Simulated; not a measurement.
Q: SnSe in space group Pnma (No. 62; Sn on 4c, Se on 4c) is relaxed with the unnamed program at the PBEsol level (PAW). What lattice parameters of the conventional cell result?

A: a = 8.184 Å, b = 4.126 Å, c = 6.094 Å.

Q: Give the free coordinates with the occupied sites.

A: In one choice of origin and axes:

| atom | site | symmetry | x | y | z |
|---|---|---|---|---|---|
| Sn | 4c | .m. | 0.1040 | 0.2500 | 0.8135 |
| Se | 4c | .m. | 0.1638 | 0.2500 | 0.3668 |

Q: Is it a metal or does it have a gap at this level?

A: No gap at this level.

Measured, for comparison: gap (eV) 0.91 [compiled measured gap; temperature not stated; as given in Manish Kothakonda, Aaron D. Kaplan, Eric B. Isaacs et al., ACS Materials Au (2022), arXiv:2208.02841] against 0.00 (0.00 with spin–orbit coupling). The calculation is for a static lattice.

Symmetry was held in the PBEsol relaxation. The volume moved by 32 % from the start of the relaxation. Spin–orbit coupling is left out wherever it is not named.

Potentials: the later of the program's two PAW sets.
